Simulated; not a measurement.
InAs (zinc blende, F-43m), PBEsol (plane waves, PAW), all energies at zero smearing, with the estimated change up to a 700 eV cutoff added, with one set of potentials and settings (totals compare only within such a set). Cell of 2 atoms (1 In, 1 As): -10338.898 eV.

| element | reference phase | E (eV/atom) |
|---|---|---|
| In | I4/mmm, 1 atoms in the cell | -5525.4724 |
| As | R-3m, 2 atoms in the cell | -4813.0298 |

Formation energy per atom, worked out: (-10338.898 − 1×(-5525.4724) − 1×(-4813.0298))/2 = -0.198 eV/atom (-19 kJ per mol of atoms), at 0 K, without zero-point energy or fitted corrections.

Measured, for comparison: ΔH_f (eV/atom) -0.31 [room temperature; 298 K; as given in Yubo Zhang, Daniil A. Kitchaev, Julia Yang et al., npj Computational Materials (2018), doi:10.1038/s41524-018-0065-z] against -0.20. The calculation is for a static lattice.

The cell was relaxed with PBEsol under the symmetry of its start. The references are the lowest solids computed at this level, not always the standard phases.

Potentials: the earlier of the program's two PAW sets. The files were generated under PBE; for other functionals the program regenerates the frozen cores, and for LDA and PBEsol the local potential too.
